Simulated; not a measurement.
# CHAl (triplet): one geometry, many settings at scale of all distances = 1.508

Aim: run CHAl (triplet) at one geometry under a spread of methods and options, and see what each costs and gives.

Method: the settings change from run to run; program: unnamed code, Gaussian basis.

17 further runs of the same task are left out: 17 that didn't finish.

### 1 The geometry

The geometry derives from a PBE0/def2-TZVP stationary point (not a proven minimum). All distances are scaled together.

3 atoms, charge 0, spin multiplicity 3.

Atoms are counted from 1 here; the program's logs count them from 0.

No contacts short enough for the rule that draws bonds.

### 2 HF/6-31++G**

Contents of in.yaml:

```yaml
crystal:
  periodic: [false, false, false]
  atoms:
    - {symbol: Al, position_ang: [0.000000, 0.000000, 0.158491]}
    - {symbol: C, position_ang: [0.000000, 0.000000, -2.731139]}
    - {symbol: H, position_ang: [0.000000, 0.000000, 2.572648]}
basis:
  gaussian: {orbitals: "6-31++G**"}
magnetization: {spin_polarized: true, initial_magnetization: 2}
hamiltonian: {xc: hf}
accuracy: high
output: {forces: true, orbitals: {seedname: orbitals}}
```

Launch:

```
$ dft run in.yaml --threads 1 --pin off --events-out ev --progress --plain --max-ram 2393MiB
```

Standard output:

```text
Functional definition: HF
  name "HF"
  cite "Fock, Z. Phys. 61, 126 (1930) doi:10.1007/BF01340294"
  parent pbe
  exchange = exact_x
  correlation = 0
818 factors; integrals over basis functions are off by at most 3.8e-9 eV
mean field evaluation 1: about -7619.9435 eV, gradient 8.0e0 eV
mean field evaluation 2: about -7619.9549 eV, gradient 8.0e0 eV
mean field evaluation 4: about -7621.2371 eV, gradient 1.3e0 eV
mean field evaluation 8: about -7621.2967 eV, gradient 3.8e-1 eV
mean field evaluation 16: about -7621.5017 eV, gradient 1.8e-2 eV
mean field evaluation 32: about -7621.4444 eV, gradient 7.1e-1 eV
mean field evaluation 64: about -7621.2646 eV, gradient 2.4e-2 eV
mean field evaluation 96: about -7617.0275 eV, gradient 1.4e1 eV
mean field evaluation 128: about -7621.0367 eV, gradient 7.8e-1 eV
mean field evaluation 160: about -7621.2315 eV, gradient 1.4e0 eV
mean field evaluation 192: about -7618.3652 eV, gradient 2.4e0 eV
mean field evaluation 224: about -7620.7866 eV, gradient 5.4e-1 eV
mean field evaluation 256: about -7620.9454 eV, gradient 6.4e-1 eV
mean field evaluation 288: about -7621.2543 eV, gradient 8.8e-6 eV
mean field evaluation 320: about -7617.6033 eV, gradient 4.4e0 eV
mean field evaluation 352: about -7619.6371 eV, gradient 2.6e-1 eV
mean field -7621.50170899 eV, -280.0850217661 hartree, gradient 6.4e-8 eV, S^2 2.624993; 9 other end points of the search recorded, 0 dependent functions left out
the calculation of the forces begins
reference -7621.50170899 eV, -280.0850217661 hartree; 11, 9 occupied and 37, 39 virtual orbitals, 818 factors
Total energy: -7621.50170899 eV, -280.0850217661 hartree
Atom 0 at     0.000000     0.000000     0.158491 Å, force     0.000000     0.000000     0.163092 eV/Å
Atom 1 at     0.000000     0.000000    -2.731139 Å, force    -0.000000    -0.000000     0.936548 eV/Å
Atom 2 at     0.000000     0.000000     2.572648 Å, force    -0.000000    -0.000000    -1.099640 eV/Å
Dipole moment:     0.000000    -0.000000     0.309202 e Å
```

Wall time 15 s (1 thread of Intel Xeon at 2.50GHz, shared host).

From the report: ⟨S²⟩ of the determinant 2.625 (pure triplet: 2.00). The determinant is far from a pure spin state, so its energy mixes those of several spin states (harmless only where they are near-degenerate, as at dissociation).

### 3 CISDTQ/STO-3G

Contents of in.yaml:

```yaml
crystal:
  periodic: [false, false, false]
  atoms:
    - {symbol: Al, position_ang: [0.000000, 0.000000, 0.158491]}
    - {symbol: C, position_ang: [0.000000, 0.000000, -2.731139]}
    - {symbol: H, position_ang: [0.000000, 0.000000, 2.572648]}
basis:
  gaussian: {orbitals: STO-3G, point_charges: [{charge: 0.50, position_ang: [4.530, 0.160, 0.437]}]}
magnetization: {spin_polarized: false, initial_magnetization: 2}
correlation: {active_space: {ras: {orbitals: [3, 2, 4], electrons: 8, max_holes: 4, max_particles: 4}, fixed_orbitals: true}}
output: {forces: true}
```

The command is unchanged.

Standard output:

```text
Functional definition: HF
  name "HF"
  cite "Fock, Z. Phys. 61, 126 (1930) doi:10.1007/BF01340294"
  parent pbe
  exchange = exact_x
  correlation = 0
165 factors; integrals over basis functions are off by at most 6.4e-5 eV
mean field evaluation 1: about -7523.6530 eV, gradient 1.2e1 eV
mean field evaluation 2: about -7523.6720 eV, gradient 1.2e1 eV
mean field evaluation 4: about -7524.4432 eV, gradient 9.5e0 eV
mean field evaluation 8: about -7524.9409 eV, gradient 8.0e0 eV
mean field evaluation 16: about -7526.1773 eV, gradient 5.8e-4 eV
mean field evaluation 32: about -7525.8049 eV, gradient 2.5e-1 eV
mean field evaluation 64: about -7521.8919 eV, gradient 1.1e-4 eV
mean field -7526.17734833 eV, -276.5819161248 hartree, gradient 1.3e-6 eV, S^2 2.000000; 10 other end points of the search recorded, 0 dependent functions left out
reference -7526.17734833 eV, -276.5819161248 hartree; 11, 9 occupied and 4, 6 virtual orbitals, 165 factors
state -7528.74037620 eV, -276.6761056619 hartree
the calculation of the forces begins
Total energy: -7528.74037620 eV, -276.6761056619 hartree
Atom 0 at     0.000000     0.000000     0.158491 Å, force    -0.139371    -0.004922     1.901876 eV/Å
Atom 1 at     0.000000     0.000000    -2.731139 Å, force     0.033154     0.001171     1.409110 eV/Å
Atom 2 at     0.000000     0.000000     2.572648 Å, force     0.056155     0.001983    -3.322842 eV/Å
Dipole moment:    -0.041971    -0.001482    -0.092312 e Å
```

Wall time 2.6 s (1 thread of Intel Xeon at 2.50GHz, shared host).

From the report: 12,031 determinants.

### 4 NEVPT2(18,10)/6-31G

Contents of in.yaml:

```yaml
crystal:
  periodic: [false, false, false]
  atoms:
    - {symbol: Al, position_ang: [0.000000, 0.000000, 0.158491]}
    - {symbol: C, position_ang: [0.000000, 0.000000, -2.731139]}
    - {symbol: H, position_ang: [0.000000, 0.000000, 2.572648]}
basis:
  gaussian: {orbitals: 6-31G}
magnetization: {spin_polarized: false, initial_magnetization: 2}
hamiltonian: {pseudopotentials: {relativity: none}}
correlation: {method: sc_nevpt2, electrons: all, active_space: {window: {electrons: 18, orbitals: 10}, states: [{multiplicity: 3, weights: [1, 1]}]}}
accuracy: high
scf: {lower_state_search: light}
```

Launched as before.

Standard output:

```text
Functional definition: HF
  name "HF"
  cite "Fock, Z. Phys. 61, 126 (1930) doi:10.1007/BF01340294"
  parent pbe
  exchange = exact_x
  correlation = 0
508 factors; integrals over basis functions are off by at most 3.7e-9 eV
mean field evaluation 1: about -7619.1624 eV, gradient 1.0e1 eV
mean field evaluation 2: about -7619.1628 eV, gradient 1.0e1 eV
mean field evaluation 4: about -7620.7553 eV, gradient 1.9e0 eV
mean field evaluation 8: about -7620.8371 eV, gradient 6.5e-2 eV
mean field evaluation 16: about -7620.1869 eV, gradient 3.6e0 eV
mean field evaluation 32: about -7620.7811 eV, gradient 1.8e0 eV
mean field evaluation 64: about -7620.3318 eV, gradient 1.6e-6 eV
mean field -7620.83713354 eV, -280.0605990687 hartree, gradient 1.8e-8 eV, S^2 2.000000; 7 other end points of the search recorded, 0 dependent functions left out
reference -7620.83713354 eV, -280.0605990687 hartree; 11, 9 occupied and 13, 15 virtual orbitals, 508 factors
state -7618.82068491 eV, -279.9864959484 hartree
state -7617.63601159 eV, -279.9429600066 hartree
state -7618.82068491 eV, -279.9864959484 hartree; corrected -7620.22888170 eV, -280.0382462260 hartree
state -7617.63601159 eV, -279.9429600066 hartree; corrected -7618.88066126 eV, -279.9887000384 hartree
state -7619.85893337 eV, -280.0246508756 hartree
state -7615.88106659 eV, -279.8784669675 hartree
state -7619.85893337 eV, -280.0246508756 hartree; corrected -7621.48036385 eV, -280.0842373465 hartree
state -7615.88106659 eV, -279.8784669675 hartree; corrected -7618.06137412 eV, -279.9585917915 hartree
state -7619.85893337 eV, -280.0246508756 hartree; corrected -7621.48036385 eV, -280.0842373465 hartree
state -7615.88106659 eV, -279.8784669675 hartree; corrected -7618.06137412 eV, -279.9585917915 hartree
WARN: 7 active orbitals are nearly empty or full. The corrections depend on them more than the energy does, and are more stable in an active space without them
WARN: the results are in doubt because another end's mean lies 0.358 eV lower, and its corrected mean 0.216 eV higher
Total energy: -7619.77086898 eV, -280.0214145690 hartree
In doubt: another end's mean lies 0.358 eV lower, and its corrected mean 0.216 eV higher
```

Run time: 9 s. Hardware: 1 thread of Intel Xeon at 2.50GHz, shared host.

From the report: 52 determinants; active occupations (of the averaged states) 2.00, 2.00, 2.00, 2.00, 2.00, 2.00, 2.00, 1.50, 1.50, 1.00. The program marks this result as in doubt; its last lines say why.

### 5 CASCI(2,3)/6-31G

Contents of in.yaml:

```yaml
crystal:
  periodic: [false, false, false]
  atoms:
    - {symbol: Al, position_ang: [0.000000, 0.000000, 0.158491]}
    - {symbol: C, position_ang: [0.000000, 0.000000, -2.731139]}
    - {symbol: H, position_ang: [0.000000, 0.000000, 2.572648]}
basis:
  gaussian: {orbitals: 6-31G}
magnetization: {spin_polarized: false, initial_magnetization: 2}
correlation: {active_space: {window: {electrons: 2, orbitals: 3}, fixed_orbitals: true}}
```

Launched as before.

Standard output:

```text
Functional definition: HF
  name "HF"
  cite "Fock, Z. Phys. 61, 126 (1930) doi:10.1007/BF01340294"
  parent pbe
  exchange = exact_x
  correlation = 0
297 factors; integrals over basis functions are off by at most 1.4e-4 eV
mean field evaluation 1: about -7619.1536 eV, gradient 1.0e1 eV
mean field evaluation 2: about -7619.1646 eV, gradient 1.0e1 eV
mean field evaluation 4: about -7620.7433 eV, gradient 1.9e0 eV
mean field evaluation 8: about -7620.8329 eV, gradient 3.8e-1 eV
mean field evaluation 16: about -7620.8371 eV, gradient 7.4e-7 eV
mean field evaluation 32: about -7620.3789 eV, gradient 3.7e-1 eV
mean field evaluation 64: about -7620.3318 eV, gradient 8.7e-6 eV
mean field evaluation 96: about -7620.8330 eV, gradient 3.8e-1 eV
mean field -7620.83710466 eV, -280.0605980075 hartree, gradient 8.4e-7 eV, S^2 2.000000; 9 other end points of the search recorded, 0 dependent functions left out
reference -7620.83710466 eV, -280.0605980075 hartree; 11, 9 occupied and 13, 15 virtual orbitals, 297 factors
state -7620.83710466 eV, -280.0605980075 hartree
WARN: the results are in doubt because the space or a class takes a part of the degenerate orbitals at 0.3735 eV
Total energy: -7620.83710466 eV, -280.0605980075 hartree
In doubt: the space or a class takes a part of the degenerate orbitals at 0.3735 eV
```

Wall time 1.7 s (1 thread of Intel Xeon at 2.50GHz, shared host).

From the report: 4 determinants; active occupations 1.00, 1.00, 0.00. With so small a space the active step adds no correlation: the energy is the mean field's. Mind the lines of doubt at the end of the log.

### 6 CISD/STO-3G

Contents of in.yaml:

```yaml
crystal:
  periodic: [false, false, false]
  atoms:
    - {symbol: Al, position_ang: [0.000000, 0.000000, 0.158491]}
    - {symbol: C, position_ang: [0.000000, 0.000000, -2.731139]}
    - {symbol: H, position_ang: [0.000000, 0.000000, 2.572648]}
basis:
  gaussian: {orbitals: STO-3G, point_charges: [{charge: 1.00, position_ang: [2.727, -0.067, 0.505]}]}
magnetization: {spin_polarized: false, initial_magnetization: 2}
correlation: {active_space: {ras: {orbitals: [3, 2, 4], electrons: 8, max_holes: 2, max_particles: 2}, fixed_orbitals: true}}
output: {forces: true}
```

Launched as before.

Standard output:

```text
Functional definition: HF
  name "HF"
  cite "Fock, Z. Phys. 61, 126 (1930) doi:10.1007/BF01340294"
  parent pbe
  exchange = exact_x
  correlation = 0
165 factors; integrals over basis functions are off by at most 6.4e-5 eV
mean field evaluation 1: about -7523.0698 eV, gradient 1.2e1 eV
mean field evaluation 2: about -7523.0892 eV, gradient 1.2e1 eV
mean field evaluation 4: about -7523.8767 eV, gradient 1.0e1 eV
mean field evaluation 8: about -7524.7162 eV, gradient 7.5e0 eV
mean field evaluation 16: about -7525.7345 eV, gradient 4.2e-2 eV
mean field evaluation 32: about -7525.7344 eV, gradient 1.1e-1 eV
mean field evaluation 64: about -7523.8582 eV, gradient 1.0e1 eV
mean field -7525.73470617 eV, -276.5656493254 hartree, gradient 5.7e-6 eV, S^2 2.000000; 10 other end points of the search recorded, 0 dependent functions left out
reference -7525.73470617 eV, -276.5656493254 hartree; 11, 9 occupied and 4, 6 virtual orbitals, 165 factors
state -7528.16653355 eV, -276.6550173333 hartree
the calculation of the forces begins
Total energy: -7528.16653355 eV, -276.6550173333 hartree
Atom 0 at     0.000000     0.000000     0.158491 Å, force    -0.541316     0.013299     2.665691 eV/Å
Atom 1 at     0.000000     0.000000    -2.731139 Å, force     0.062269    -0.001530     0.965684 eV/Å
Atom 2 at     0.000000     0.000000     2.572648 Å, force     0.213283    -0.005240    -3.787977 eV/Å
Dipole moment:    -0.218436     0.005367    -0.282011 e Å
```

It took 1.8 s on 1 thread of Intel Xeon at 2.50GHz, shared host.

From the report: 1,557 determinants.

### 7 MP2 on ROHF/def2-SVP

Contents of in.yaml:

```yaml
crystal:
  periodic: [false, false, false]
  atoms:
    - {symbol: Al, position_ang: [0.000000, 0.000000, 0.158491]}
    - {symbol: C, position_ang: [0.000000, 0.000000, -2.731139]}
    - {symbol: H, position_ang: [0.000000, 0.000000, 2.572648]}
basis:
  gaussian: {orbitals: def2-SVP}
magnetization: {spin_polarized: false, initial_magnetization: 2}
correlation: {method: mp2, electrons: outside_noble_gas}
accuracy: high
```

Launched as before.

Standard output:

```text
Functional definition: HF
  name "HF"
  cite "Fock, Z. Phys. 61, 126 (1930) doi:10.1007/BF01340294"
  parent pbe
  exchange = exact_x
  correlation = 0
646 factors; integrals over basis functions are off by at most 7.2e-9 eV
mean field evaluation 1: about -7616.7747 eV, gradient 9.6e0 eV
mean field evaluation 2: about -7616.7834 eV, gradient 9.6e0 eV
mean field evaluation 4: about -7618.1086 eV, gradient 2.2e0 eV
mean field evaluation 8: about -7618.2248 eV, gradient 7.2e-2 eV
mean field evaluation 16: about -7618.2249 eV, gradient 3.5e-7 eV
mean field evaluation 32: about -7616.5033 eV, gradient 5.7e-5 eV
mean field evaluation 64: about -7618.1844 eV, gradient 7.6e-1 eV
mean field evaluation 96: about -7611.1510 eV, gradient 1.9e1 eV
mean field evaluation 128: about -7618.2033 eV, gradient 1.1e0 eV
mean field -7618.22490336 eV, -279.9646013800 hartree, gradient 2.2e-8 eV, S^2 2.000000; 11 other end points of the search recorded, 0 dependent functions left out
unrestricted determinant -7618.61770552 eV, -279.9790365934 hartree, S^2 2.6681
6 core orbitals not correlated: weight in the atoms' cores, before any rotation towards them, 1.000 or more for the frozen orbitals, at most 0.000 for the correlated occupied ones
reference -7618.22490336 eV, -279.9646013800 hartree; 5, 3 occupied and 26, 28 virtual orbitals, 646 factors
second order -2.97781429 eV of doubles, -0.08176748 eV of singles
Total energy: -7621.28448513 eV, -280.0770389364 hartree
```

Wall time 6.5 s (1 thread of Intel Xeon at 2.50GHz, shared host).

(Part 1 of 2 ends here.)
